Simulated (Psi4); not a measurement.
# One shape, several levels: SiO (SMILES O=[Si])

Wanted: a comparison of 4 runs (HF/6-31+G*, MP2/cc-pVTZ, MP3/jun-cc-pVDZ) of SiO. 

Program for the calculation: Psi4 1.11.

4 further runs of the same task are left out: 4 set aside as unsound or not needed.

**Experimental background.**

The adiabatic ionisation energy of gaseous SiO is estimated as $11.59 \pm 0.01$ eV from 1+1 REMPI of a laser-ablated plume in a Paul trap, allowing for a lowering of the threshold by the trap field of at most about 17 meV [1]. An earlier photoelectron value, quoted in the same work, is $11.61 \pm 0.01$ eV [1]. The two agree within their uncertainties, though the photoelectron value is reported to disagree with an earlier fit to a Rydberg series [1].

The $A\,^1\Pi \leftarrow X\,^1\Sigma^+$ absorption of SiO in solid neon is a vibrational progression that starts at about 235 nm at 6 K [2] and extends to shorter wavelengths. A very weak progression from laser-vaporised $\mathrm{Mg_2SiO_4}$, also in neon, originates at 234 nm at 6.3 K [3]. In the gas, REMPI places the (5,0) band at 213.977 nm and the (6,0) band at 210.47 nm [1]. These are origins and single vibronic bands, not vertical excitation energies.

The Si–O stretching fundamental in solid neon lies at 1228 $\mathrm{cm^{-1}}$ at 6.3 K [3]; a second study, at 6.5 K, finds 1228.5 $\mathrm{cm^{-1}}$ in one experiment and 1228.0 $\mathrm{cm^{-1}}$ in the others [4]. Anharmonicity puts the harmonic wavenumber of the free molecule roughly 12 $\mathrm{cm^{-1}}$ above its fundamental.

Sources

[1] "IP determination and 1+1 REMPI spectrum of SiO at 210-220 nm with implications for SiO$^{+}$ ion trap loading" (2017, arXiv:1710.08905)
[2] "Formation of silicon oxide grains at low temperature" (2013, arXiv:1312.5517)
[3] "Cold condensation of dust in the ISM" (2015, arXiv:1502.00388)
[4] "Separate silicate and carbonaceous solids formed from mixed atomic and molecular species diffusing in neon ice" (2020, arXiv:2002.10728)

The runs below aren't set against these values.

## (1) The system as given

The species is SiO (2 atoms), meant as a singlet with charge 0. SMILES: `O=[Si]`. The coordinates come from a PBE0-D4/def2-TZVP relaxation.

Bond lengths: O1–Si2 1.509 Å.

## (2) The charge distribution at HF/6-31+G(d) (Cartesian functions) (run 1)

Input file job.dat:

```
memory 1.6 GB

molecule {
  O     -0.640700     0.231500    -0.324000
  Si     0.640700    -0.231500     0.324000
}

set {
  basis    6-31+G*
  scf_type pk
}

result, w = energy('hf', return_wfn=True)
oeprop(w, 'NO_OCCUPATIONS', 'MULTIPOLE(3)')
```

Started as:

```
psi4 -n 1 job.dat job.out
```

job.out:

```text
[...]
  Running in c2v symmetry.
[...]
  Nuclear repulsion =   39.283332351226669
[...]
  Multiplicity = 1
[...]
  Nalpha       = 11
  Nbeta        = 11
[...]
    Number of basis functions: 42
[...]
   @RHF iter   1:  -363.62727440826211   -7.93561e-01   2.34208e-02 ADIIS/DIIS
[...]
   @RHF iter   8:  -363.78400942308519   -2.51407e-09   6.37496e-07 DIIS
[...]
    Orbital Energies [Eh]
    ---------------------
    Doubly Occupied:
       1A1   -68.820030     2A1   -20.550198     3A1    -6.176677
       1B1    -4.278005     1B2    -4.278005     4A1    -4.277712
       5A1    -1.269491     6A1    -0.612131     2B2    -0.477051
       2B1    -0.477051     7A1    -0.438451
[...]
  @RHF Final Energy:  -363.78400942308519
   => Energetics <=
    Nuclear Repulsion Energy =             39.2833323512266688
    One-Electron Energy =                -582.8250477196551174
    Two-Electron Energy =                 179.7577059453431900
    Total Energy =                       -363.7840094230851946
[...]
 Multipole Moments:
 ------------------------------------------------------------------------------------
     Multipole            Electronic (a.u.)      Nuclear  (a.u.)        Total (a.u.)
 ------------------------------------------------------------------------------------
 L = 1.  Multiply by 2.5417464519 to convert [e a0] to [Debye]
 Dipole X            :          0.0000000            0.0000000            0.0000000
 Dipole Y            :          0.0000000            0.0000000            0.0000000
 Dipole Z            :          1.4775177            0.0073522            1.4848699
 Magnitude           :                                                    1.4848699
 L = 2.  Multiply by 1.3450342976 to convert [e a0^2] to [Debye ang]
 Quadrupole XX       :        -11.9498939            0.0000000          -11.9498939
 Quadrupole XY       :          0.0000000            0.0000000            0.0000000
[...]
```

Wall time 0.9 s (1 thread of AMD EPYC 9R45 (Zen 5), shared host); peak memory 0.19 GiB.

## (3) Energy and one-electron properties at HF/6-31+G(d) (sfX2C, Cartesian functions) (run 2)

Input file run.py:

```python
import psi4

psi4.set_memory(1600000000)
psi4.set_num_threads(1)
psi4.set_output_file('osi.out', False)

molecule = psi4.geometry("""
0 1
O     -1.21074753     0.43747160    -0.61227126
Si     1.21074753    -0.43747160     0.61227126
units au
""")

options = {'basis': '6-31+G*', 'scf_type': 'pk', 'damping_percentage': 10, 'maxiter': 80, 'relativistic': 'x2c'}
psi4.set_options(options)

energy_value, wavefunction = psi4.energy('scf', return_wfn=True)
psi4.oeprop(wavefunction, 'NO_OCCUPATIONS', 'MULTIPOLE(3)')
print(f'scf energy: {energy_value:.10f} Eh')
for k, v in sorted(psi4.core.scalar_variables().items()):
    print(f'{k:45s} {v:18.10f}')
```

Started as:

```
python run.py
```

osi.out:

```text
[...]
  Running in c2v symmetry.
[...]
  Nuclear repulsion =   39.283332356482084
[...]
  Multiplicity = 1
[...]
  Nalpha       = 11
  Nbeta        = 11
[...]
    Number of basis functions: 42
[...]
    WARNING: The X2C and Dirac Hamiltonians have substatially different eigenvalues!
             This is probably caused by the recontraction of the basis set.
[...]
   @RHF iter   1:  -364.22007347076499   -7.97988e-01   2.34746e-02 ADIIS/DIIS
[...]
   @RHF iter  12:  -364.37746666966143    2.73237e-07   2.52403e-08 DIIS/DAMP=10%
[...]
    Orbital Energies [Eh]
    ---------------------
    Doubly Occupied:
       1A1   -69.004162     2A1   -20.567491     3A1    -6.205587
       1B2    -4.282479     1B1    -4.282479     4A1    -4.282203
       5A1    -1.271046     6A1    -0.613039     2B2    -0.476668
       2B1    -0.476668     7A1    -0.438662
[...]
  @RHF Final Energy:  -364.37746666966143
   => Energetics <=
    Nuclear Repulsion Energy =             39.2833323564820844
    One-Electron Energy =                -583.5206271053734781
    Two-Electron Energy =                 179.8598280792299420
    Total Energy =                       -364.3774666696614304
[...]
 Multipole Moments:
 ------------------------------------------------------------------------------------
     Multipole            Electronic (a.u.)      Nuclear  (a.u.)        Total (a.u.)
 ------------------------------------------------------------------------------------
 L = 1.  Multiply by 2.5417464519 to convert [e a0] to [Debye]
 Dipole X            :          0.0000000            0.0000000            0.0000000
 Dipole Y            :          0.0000000            0.0000000            0.0000000
 Dipole Z            :          1.4799897            0.0073522            1.4873419
 Magnitude           :                                                    1.4873419
 L = 2.  Multiply by 1.3450342976 to convert [e a0^2] to [Debye ang]
 Quadrupole XX       :        -11.9311828            0.0000000          -11.9311828
 Quadrupole XY       :          0.0000000            0.0000000            0.0000000
[...]
```

Standard output:

```text
scf energy: -364.3774666697 Eh
CURRENT ENERGY                                   -364.3774666697
CURRENT REFERENCE ENERGY                         -364.3774666697
DD SOLVATION ENERGY                                 0.0000000000
HF KINETIC ENERGY                                 361.2353026213
HF POTENTIAL ENERGY                              -725.6127692909
HF TOTAL ENERGY                                  -364.3774666697
HF VIRIAL RATIO                                     2.0086983859
NUCLEAR REPULSION ENERGY                           39.2833323565
ONE-ELECTRON ENERGY                              -583.5206271054
PCM POLARIZATION ENERGY                             0.0000000000
PE ENERGY                                           0.0000000000
SCF ITERATION ENERGY                             -364.3774666697
SCF ITERATIONS                                     12.0000000000
SCF TOTAL ENERGY                                 -364.3774666697
TWO-ELECTRON ENERGY                               179.8598280792
```

Wall time 0.92 s (1 thread of AMD EPYC 9R45 (Zen 5), shared host); peak memory 0.19 GiB.

## (4) A single-point energy at MP2/cc-pVTZ (run 3)

Input file input.in:

```
memory 1600 MB

molecule {
  O     -1.21074753     0.43747160    -0.61227126
  Si     1.21074753    -0.43747160     0.61227126
  units bohr
  symmetry c1
}

set basis cc-pVTZ
set puream true
set e_convergence 1e-09
set d_convergence 1e-08
set scf_type pk
set num_frozen_docc 6
set mp2_type conv

e_tot = energy('mp2')
```

Started as:

```
psi4 -n 1 input.in input.out
```

input.out:

```text
[...]
  Running in c1 symmetry.
[...]
  Nuclear repulsion =   39.283332356482084
[...]
  Multiplicity = 1
[...]
  Nalpha       = 11
  Nbeta        = 11
[...]
    Number of basis functions: 64
[...]
   @RHF iter   1:  -363.69096310322175   -8.17206e-01   9.31299e-03 DIIS/ADIIS
[...]
   @RHF iter  11:  -363.83898094689971   -5.68434e-13   1.92247e-09 DIIS
[...]
    Orbital Energies [Eh]
    ---------------------
    Doubly Occupied:
       1A    -68.819031     2A    -20.528668     3A     -6.167677
       4A     -4.268904     5A     -4.268904     6A     -4.268577
       7A     -1.261151     8A     -0.607745     9A     -0.471696
      10A     -0.471696    11A     -0.435117
[...]
  @RHF Final Energy:  -363.83898094689971
   => Energetics <=
    Nuclear Repulsion Energy =             39.2833323564820844
    One-Electron Energy =                -583.1062927687721640
    Two-Electron Energy =                 179.9839794653903482
    Total Energy =                       -363.8389809468997100
[...]
 Multipole Moments:
 ------------------------------------------------------------------------------------
     Multipole            Electronic (a.u.)      Nuclear  (a.u.)        Total (a.u.)
 ------------------------------------------------------------------------------------
 L = 1.  Multiply by 2.5417464519 to convert [e a0] to [Debye]
 Dipole X            :          0.0000000            0.0000000            0.0000000
 Dipole Y            :          0.0000000           -0.0000000            0.0000000
 Dipole Z            :          1.3932098            0.0073522            1.4005620
 Magnitude           :                                                    1.4005620
[...]
	SCS-MP2 Total Energy (a.u.)        :  -364.16887265674563
	SOS-MP2 Total Energy (a.u.)        :  -364.14053389823675
	SCSN-MP2 Total Energy (a.u.)       :  -363.98860959182639
[...]
	SOS-PI-MP2 Total Energy (a.u.)     :  -364.19079272345959
[...]
	MP2 Total Energy (a.u.)            :  -364.17529134854044
[...]
```

Run time: 1.9 s. Hardware: 1 thread of AMD EPYC 9R45 (Zen 5), shared host; peak memory 0.42 GiB.

## (5) The energy at MP3/jun-cc-pVDZ (run 4)

Input file calc.inp:

```
memory 1600 MB

molecule geom {
  0 1
  O
  Si 1 R2

  R2 = 1.508728
  symmetry c1
}

set scf_type direct
set mp_type conv
set orbital_optimizer_package ooo

energy("mp3/jun-cc-pVDZ")
print_variables()
```

Started as:

```
psi4 -i calc.inp -o calc.out -n 1
```

calc.out:

```text
[...]
  Running in c1 symmetry.
[...]
  Nuclear repulsion =   39.283321841339195
[...]
  Multiplicity = 1
[...]
  Nalpha       = 11
  Nbeta        = 11
[...]
    Number of basis functions: 40
[...]
   @DF-RHF iter   1:  -363.63701348011654   -3.63637e+02   1.49352e-02 ADIIS+DIIS
[...]
   @RHF iter  19:  -363.79651681566787   -4.54747e-13   4.38839e-09 Converged
[...]
    Orbital Energies [Eh]
    ---------------------
    Doubly Occupied:
       1A    -68.835930     2A    -20.544970     3A     -6.184847
       4A     -4.286726     5A     -4.285568     6A     -4.285568
       7A     -1.276061     8A     -0.615552     9A     -0.479015
      10A     -0.479015    11A     -0.438295
[...]
  @RHF Final Energy:  -363.79651681566810
   => Energetics <=
    Nuclear Repulsion Energy =             39.2833218413391947
    One-Electron Energy =                -582.7365853720700670
    Two-Electron Energy =                 179.6567467150627522
    Total Energy =                       -363.7965168156680988
[...]
 Multipole Moments:
 ------------------------------------------------------------------------------------
     Multipole            Electronic (a.u.)      Nuclear  (a.u.)        Total (a.u.)
 ------------------------------------------------------------------------------------
 L = 1.  Multiply by 2.5417464519 to convert [e a0] to [Debye]
 Dipole X            :         -0.0000000            0.0000000           -0.0000000
 Dipole Y            :          0.0000000            0.0000000            0.0000000
 Dipole Z            :          1.4671128            0.0073522            1.4744651
 Magnitude           :                                                    1.4744651
[...]
	SCS-MP2 Total Energy (a.u.)        :  -364.07320812374087
	SOS-MP2 Total Energy (a.u.)        :  -364.06893147029274
[...]
	SOS-PI-MP2 Total Energy (a.u.)     :  -364.08988644372539
[...]
	MP2 Total Energy (a.u.)            :  -364.08176143063719
[...]
	SCS-MP3 Total Energy (a.u.)        :  -364.07104802333026
[...]
	MP3 Total Energy (a.u.)            :  -364.07312102899465
[...]
```

Wall time 2.4 s (1 thread of AMD EPYC 9R45 (Zen 5), shared host); peak memory 0.22 GiB.

## (6) All runs side by side

```
run                                    level  damping percentage  iteration cap  energy (Eh)  HOMO energy (eV)  LUMO energy (eV)  HOMO–LUMO gap (eV)  wall time
  1         HF/6-31+G* (Cartesian functions)                   –              –  -363.784009            -11.93              0.67               12.60      0.9 s
  2  HF/6-31+G* (sfX2C, Cartesian functions)                  10             80  -364.377467            -11.94              0.67               12.61     0.92 s
  3                              MP2/cc-pVTZ                   –              –  -364.175291            -11.84              1.23               13.07      1.9 s
  4                          MP3/jun-cc-pVDZ                   –              –  -364.073121            -11.93              0.55               12.48      2.4 s
```

## (7) Outcome

| quantity | value |
| --- | --- |
| run 4: total energy | -364.07312 Eh |
| run 4: HOMO energy (Hartree–Fock orbitals) | -11.93 eV |
| run 4: LUMO energy (Hartree–Fock orbitals) | 0.55 eV |
| run 4: HOMO–LUMO gap (Hartree–Fock orbitals) | 12.48 eV |
| run 4: correlation energy | -276.6 mEh |

**Reading.** Some runs of one species differ in core potentials or relativity; totals across that change don't compare. All runs together took 6.1 s, the longest 2.4 s.
